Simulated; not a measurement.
InAgTe$_{2}$:
```cif
data_Ag4In4Te8
_chemical_formula_sum 'In4 Te8 Ag4'
_space_group_name_H-M_alt 'I-42d'
_space_group_IT_number 122
_space_group_name_Hall 'I -4 2bw'
_cell_length_a 6.35301
_cell_length_b 6.35301
_cell_length_c 12.63802
_cell_angle_alpha 90.000
_cell_angle_beta 90.000
_cell_angle_gamma 90.000
loop_
_atom_site_label
_atom_site_type_symbol
_atom_site_symmetry_multiplicity
_atom_site_Wyckoff_symbol
_atom_site_fract_x
_atom_site_fract_y
_atom_site_fract_z
_atom_site_occupancy
In1 In 4 b 0.00000 0.00000 0.50000 1
Te1 Te 8 d 0.23983 0.25000 0.12500 1
Ag1 Ag 4 a 0.00000 0.00000 0.00000 1
```
(The calculation used a cell of 8 atoms; values per cell refer to that cell.)

Relaxed with LDA.

Question: Decompose the optical modes at the zone centre into irreducible representations, and say which are infrared and Raman allowed.

Answer: Point group -42m: Γ_opt = A1 + 2A2 + 3B1 + 3B2 + 6E. Infrared: B2, E. Raman: A1, B1, B2, E.

Question: Assign frequencies (DFPT, plane-wave PAW LDA).

Answer: E 33, B2 46, E 52, B1 54, E 114, B1 125, A1 127, A2 128, A2 135, B2 146, E 148, E 166, B2 168, E 168, B1 171 cm⁻¹.

Subscripts of B labels follow the axes of the standard setting.

The cell was relaxed with LDA under the symmetry of its start; of distortions, only those at the zone centre were tested. No spin polarisation was allowed. The measured gap is 1.04 eV (direct or pseudo-direct at Γ; temperature not stated; as given in Arghya Ghosh, Subrata Jana, Dimple Rani et al., Physical review. B. (2024), arXiv:2401.16805), which this level misses. As this level gives no gap, phonon frequencies hold no LO–TO term and depend on the k-mesh and smearing (Fermi–Dirac, 0.1 eV here). Scalar-relativistic: spin–orbit coupling is off unless named, which matters more the heavier the elements.

Potentials: the later of the program's two PAW sets.
